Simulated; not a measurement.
# BH₂− (singlet): wave-function methods side by side at distance B1–H2 = 0.995 Å, 6-31++G**, part 2 of 2

Gaussian basis; 6-31++G**, core rule «outside noble gas», up to 1 orbitals frozen. The steps go on from the part before.

## 8. CCSDT(Q) on UHF

File in.yaml:

```yaml
crystal:
  periodic: [false, false, false]
  atoms:
    - {symbol: B, position_ang: [0.000000, -0.110898, -0.015395]}
    - {symbol: H, position_ang: [0.000000, 0.515391, -0.788561]}
    - {symbol: H, position_ang: [0.000000, 0.674084, 0.953681]}
basis:
  gaussian: {orbitals: "6-31++G**"}
total_charge: -1
magnetization: {spin_polarized: true, initial_magnetization: 0}
correlation: {method: ccsdt_q, electrons: outside_noble_gas}
```

Launch:

```bash
> dft run in.yaml --threads 1 --pin off --events-out ev --progress --plain --max-ram 2393MiB
```

Output, shortened:

```text
Functional definition: HF
  name "HF"
  cite "Fock, Z. Phys. 61, 126 (1930) doi:10.1007/BF01340294"
  parent pbe
[...]
504 factors; integrals over basis functions are off by at most 1.7e-7 eV
[...]
a density is far from that of the atoms, so the factors are made again for it
533 factors; integrals over basis functions are off by at most 2.1e-7 eV
[...]
mean field -699.03914504 eV, -25.6892147545 hartree, gradient 2.3e-6 eV, S^2 0.671181; 26 other end points of the search recorded, 0 dependent functions left out
determinant -699.03914504 eV, -25.6892147545 hartree, with singles and doubles -701.99821037 eV, -25.7979583996 hartree
determinant -698.64663116 eV, -25.6747901353 hartree, with singles and doubles -701.57642435 eV, -25.7824580492 hartree
determinant -697.86981298 eV, -25.6462425937 hartree, with singles and doubles -700.29567665 eV, -25.7353914395 hartree
[...]
determinant -698.79679590 eV, -25.6803085879 hartree, with singles and doubles -702.00717546 eV, -25.7982878607 hartree
determinant -698.79679590 eV, -25.6803085879 hartree, with singles and doubles -702.00822833 eV, -25.7983265530 hartree
determinant -698.78884890 eV, -25.6800165411 hartree, with singles and doubles -702.00933631 eV, -25.7983672703 hartree
determinant -698.78884890 eV, -25.6800165411 hartree, with singles and doubles -702.01002324 eV, -25.7983925145 hartree
1 core orbitals not correlated: weight in the atoms' cores, before any rotation towards them, 1.000 or more for the frozen orbitals, at most 0.000 for the correlated occupied ones
reference -699.03914504 eV, -25.6892147545 hartree; 3, 3 occupied and 27, 27 virtual orbitals, 533 factors
second order -2.38939169 eV of doubles, -0.00000000 eV of singles
cycle   1  -2.77463818 eV  change   -3.9e-1 eV  update   5.7e-2
[...]
cycle  32  -3.07473330 eV  change    5.5e-7 eV  update   5.3e-7
perturbative correction -0.00517889 eV, -0.0001903208 hartree
Total energy: -702.11905723 eV, -25.8023994398 hartree
```

Run time: 11 s. Hardware: 1 thread of Arm Neoverse V1, shared host.

From the report: ⟨S²⟩ of the determinant 0.671 (pure singlet: 0.00); correlation -3.0799 eV; T1 0.157; largest double amplitude 0.11. The determinant is far from a pure spin state, so its energy mixes those of several spin states (harmless only where they are near-degenerate, as at dissociation).

## 9. CCSDTQ on RHF

in.yaml: that of step 8 with these lines changed.

```diff
@@ -9,3 +9,3 @@
 total_charge: -1
-magnetization: {spin_polarized: true, initial_magnetization: 0}
-correlation: {method: ccsdt_q, electrons: outside_noble_gas}
+magnetization: {spin_polarized: false}
+correlation: {method: ccsdtq, electrons: outside_noble_gas}
```

Same command.

Output, shortened:

```text
Functional definition: HF
  name "HF"
  cite "Fock, Z. Phys. 61, 126 (1930) doi:10.1007/BF01340294"
  parent pbe
[...]
504 factors; integrals over basis functions are off by at most 1.7e-7 eV
[...]
a density is far from that of the atoms, so the factors are made again for it
536 factors; integrals over basis functions are off by at most 1.7e-7 eV
[...]
mean field -698.78884890 eV, -25.6800165411 hartree, gradient 7.2e-7 eV, S^2 0.000000; 4 other end points of the search recorded, 0 dependent functions left out; unrestricted orbitals would lower it
determinant -698.78884890 eV, -25.6800165411 hartree, with singles and doubles -702.02848076 eV, -25.7990708160 hartree
determinant -695.77837540 eV, -25.5693836803 hartree, with singles and doubles -699.01212288 eV, -25.6882217083 hartree
1 core orbitals not correlated: weight in the atoms' cores, before any rotation towards them, 1.000 or more for the frozen orbitals, at most 0.000 for the correlated occupied ones
reference -698.78884890 eV, -25.6800165411 hartree; 3, 3 occupied and 27, 27 virtual orbitals, 536 factors
second order -2.60485962 eV of doubles, -0.00000000 eV of singles
cycle   1  -3.02129123 eV  change   -4.2e-1 eV  update   6.5e-2
[...]
cycle  19  -3.33033727 eV  change   -4.3e-7 eV  update   2.5e-7
Total energy: -702.11918618 eV, -25.8024041785 hartree
```

Wall time 18 s (1 thread of Arm Neoverse V1, shared host).

From the report: correlation -3.3303 eV; T1 0.014; largest double amplitude 0.15.

## 10. CASSCF and MRCISD+Q, 2 electrons in 2 orbitals

in.yaml: that of step 9 with these lines changed.

```diff
@@ -9,3 +9,2 @@
 total_charge: -1
-magnetization: {spin_polarized: false}
-correlation: {method: ccsdtq, electrons: outside_noble_gas}
+correlation: {method: fic_mrcisd_q, electrons: outside_noble_gas, active_space: {window: {electrons: 2, orbitals: 2}}}
```

The command is unchanged.

Output, shortened:

```text
Functional definition: HF
  name "HF"
  cite "Fock, Z. Phys. 61, 126 (1930) doi:10.1007/BF01340294"
  parent pbe
[...]
277 factors; integrals over basis functions are off by at most 9.8e-4 eV
[...]
mean field -698.78884831 eV, -25.6800165194 hartree, gradient 6.7e-7 eV, S^2 0.000000; 3 other end points of the search recorded, 0 dependent functions left out; unrestricted orbitals would lower it
reference -698.78884831 eV, -25.6800165194 hartree; 4, 4 occupied and 27, 27 virtual orbitals, 277 factors
state -699.33620138 eV, -25.7001313736 hartree
contracted CI cycle   1: correlation 0.00000000 eV, 0.0000000000 hartree, residual 1.37e1 eV
contracted CI cycle   2: correlation -2.49039645 eV, -0.0915203814 hartree, residual 2.17e0 eV
contracted CI cycle   3: correlation -2.57729019 eV, -0.0947136677 hartree, residual 6.91e-1 eV
contracted CI cycle   4: correlation -2.59030506 eV, -0.0951919552 hartree, residual 3.55e-1 eV
contracted CI cycle   5: correlation -2.59435283 eV, -0.0953407081 hartree, residual 1.96e-1 eV
contracted CI cycle   6: correlation -2.59553547 eV, -0.0953841693 hartree, residual 9.37e-2 eV
contracted CI cycle   7: correlation -2.59574549 eV, -0.0953918872 hartree, residual 3.47e-2 eV
contracted CI cycle   8: correlation -2.59577355 eV, -0.0953929184 hartree, residual 1.24e-2 eV
contracted CI cycle   9: correlation -2.59577728 eV, -0.0953930557 hartree, residual 5.07e-3 eV
contracted CI cycle  10: correlation -2.59577792 eV, -0.0953930792 hartree, residual 2.05e-3 eV
contracted CI cycle  11: correlation -2.59577803 eV, -0.0953930831 hartree, residual 7.86e-4 eV
state -699.33620138 eV, -25.7001313736 hartree; corrected -702.07769955 eV, -25.8008795730 hartree
Total energy: -702.07769955 eV, -25.8008795730 hartree
```

Run time: 0.45 s. Hardware: 1 thread of Arm Neoverse V1, shared host.

From the report: 4 determinants; active occupations 1.90, 0.10.

## 11. CASSCF and NEVPT2, 2 electrons in 2 orbitals

in.yaml: that of step 10 with these lines changed.

```diff
@@ -9,2 +9,2 @@
 total_charge: -1
-correlation: {method: fic_mrcisd_q, electrons: outside_noble_gas, active_space: {window: {electrons: 2, orbitals: 2}}}
+correlation: {method: sc_nevpt2, electrons: outside_noble_gas, active_space: {window: {electrons: 2, orbitals: 2}}}
```

Same command.

Output:

```text
Functional definition: HF
  name "HF"
  cite "Fock, Z. Phys. 61, 126 (1930) doi:10.1007/BF01340294"
  parent pbe
  exchange = exact_x
  correlation = 0
277 factors; integrals over basis functions are off by at most 9.8e-4 eV
mean field evaluation 1: about -697.8815 eV, gradient 1.2e1 eV
mean field evaluation 2: about -697.8796 eV, gradient 1.2e1 eV
mean field evaluation 4: about -698.7547 eV, gradient 1.4e0 eV
mean field evaluation 8: about -698.7889 eV, gradient 6.6e-3 eV
mean field evaluation 16: about -695.7811 eV, gradient 1.7e-1 eV
mean field evaluation 32: about -695.7784 eV, gradient 1.2e-3 eV
mean field -698.78884831 eV, -25.6800165194 hartree, gradient 6.7e-7 eV, S^2 0.000000; 3 other end points of the search recorded, 0 dependent functions left out; unrestricted orbitals would lower it
reference -698.78884831 eV, -25.6800165194 hartree; 4, 4 occupied and 27, 27 virtual orbitals, 277 factors
state -699.33620138 eV, -25.7001313736 hartree
state -699.33620138 eV, -25.7001313736 hartree; corrected -701.46473487 eV, -25.7783535365 hartree
Total energy: -701.46473487 eV, -25.7783535365 hartree
```

It took 0.33 s on 1 thread of Arm Neoverse V1, shared host.

From the report: 4 determinants; active occupations 1.90, 0.10.

## 12. Full CI

in.yaml: that of step 11 with these lines changed.

```diff
@@ -9,2 +9,2 @@
 total_charge: -1
-correlation: {method: sc_nevpt2, electrons: outside_noble_gas, active_space: {window: {electrons: 2, orbitals: 2}}}
+correlation: {method: fci, electrons: outside_noble_gas}
```

Launched as before.

Output, shortened:

```text
Functional definition: HF
  name "HF"
  cite "Fock, Z. Phys. 61, 126 (1930) doi:10.1007/BF01340294"
  parent pbe
[...]
504 factors; integrals over basis functions are off by at most 1.7e-7 eV
[...]
a density is far from that of the atoms, so the factors are made again for it
536 factors; integrals over basis functions are off by at most 1.7e-7 eV
[...]
mean field -698.78884890 eV, -25.6800165411 hartree, gradient 7.2e-7 eV, S^2 0.000000; 4 other end points of the search recorded, 0 dependent functions left out; unrestricted orbitals would lower it
determinant -698.78884890 eV, -25.6800165411 hartree, with singles and doubles -702.02848076 eV, -25.7990708160 hartree
determinant -695.77837540 eV, -25.5693836803 hartree, with singles and doubles -699.01212288 eV, -25.6882217083 hartree
1 core orbitals not correlated: weight in the atoms' cores, before any rotation towards them, 1.000 or more for the frozen orbitals, at most 0.000 for the correlated occupied ones
reference -698.78884890 eV, -25.6800165411 hartree; 3, 3 occupied and 27, 27 virtual orbitals, 536 factors
state -702.11927484 eV, -25.8024074368 hartree
Total energy: -702.11927484 eV, -25.8024074368 hartree
```

It took 50 s on 1 thread of Arm Neoverse V1, shared host; peak memory 0.79 GiB.

From the report: 8,342,152 determinants, symmetry A'.

## 13. How many determinants matter

Natural occupations of the FCI state about the gap (report; correlated orbitals 1 to 10): 1.967, 1.957, 1.858, 0.067, 0.065, 0.026, 0.013, 0.013, 0.008, 0.004. The count of effectively unpaired electrons, Σ n²(2 − n)², is 0.12; a single determinant of this spin has 0.

## 14. The ladder

The yardstick is full CI for this spin, exact in this basis with these frozen cores. Rows without a time come out of other runs: HF, MP2 and CCSD of CCSD(T), CCSDT of CCSDT(Q), CASSCF and MRCISD of the multireference runs. The times of RCCSD(T), UCCSD(T) include forces.

Differences are taken before rounding.

| method | energy from the lowest RHF (kJ/mol) | from FCI (kJ/mol) | time |
| --- | --- | --- | --- |
| RHF | 0.0 | +321.3 |  |
| UHF | -24.1 | +297.2 |  |
| RMP2 | -251.3 | +70.0 |  |
| UMP2 | -254.7 | +66.6 |  |
| CISD | -297.2 | +24.2 | 0.39 s |
| RCCSD | -310.8 | +10.5 |  |
| UCCSD | -311.1 | +10.2 |  |
| RCCSD(T) | -319.0 | +2.3 | 0.54 s |
| UCCSD(T) | -318.2 | +3.2 | 3.3 s |
| BCCD(T) | -319.0 | +2.3 | 0.36 s |
| RCCSDT | -320.9 | +0.4 |  |
| UCCSDT | -320.8 | +0.5 |  |
| RCCSDT(Q) | -321.3 | +0.1 | 1.3 s |
| UCCSDT(Q) | -321.3 | 0.0 | 11 s |
| RCCSDTQ | -321.3 | 0.0 | 18 s |
| CASSCF pair | -52.8 | +268.5 |  |
| NEVPT2 pair | -258.2 | +63.2 | 0.33 s |
| MRCISD pair | -303.3 | +18.1 |  |
| MRCISD+Q pair | -317.3 | +4.0 | 0.45 s |
| FCI | -321.3 | 0 | 50 s |

Among the levels timed on like hardware and quicker than the yardstick, those that no quicker one beats, quickest first: NEVPT2 pair (0.33 s, +63.2 kJ/mol); BCCD(T) (0.36 s, +2.3 kJ/mol); RCCSD(T) (0.54 s, +2.3 kJ/mol); RCCSDT(Q) (1.3 s, +0.1 kJ/mol); UCCSDT(Q) (11 s, 0.0 kJ/mol); RCCSDTQ (18 s, 0.0 kJ/mol). 

## 15. Results

What follows sums up all 2 parts.

| quantity | value |
| --- | --- |
| FCI below the RHF energy | -3.3304 eV |
| RMP2 from FCI | +70.0 kJ/mol |
| UMP2 from FCI | +66.6 kJ/mol |
| RCCSD from FCI | +10.5 kJ/mol |
| RCCSD(T) from FCI | +2.3 kJ/mol |
| UCCSD(T) from FCI | +3.2 kJ/mol |
| RCCSDT(Q) from FCI | +0.1 kJ/mol |
| UCCSDT(Q) from FCI | 0.0 kJ/mol |
| NEVPT2 pair from FCI | +63.2 kJ/mol |
| MRCISD+Q pair from FCI | +4.0 kJ/mol |
| levels within 1 kcal/mol (43 meV) | RCCSD(T), UCCSD(T), BCCD(T), RCCSDT, UCCSDT, RCCSDT(Q), UCCSDT(Q), RCCSDTQ, MRCISD+Q pair |
| T1 diagnostic | 0.013 |
| effectively unpaired electrons | 0.12 |

What this shows: RCCSD(T) lands +2.3 kJ/mol from the yardstick (0.7 % of the correlation energy). One determinant dominates. Of the multireference levels listed MRCISD+Q pair comes nearest in total energy (+4.0 kJ/mol), which doesn't show that its space is the better one. These misses are within one basis, not against nature.
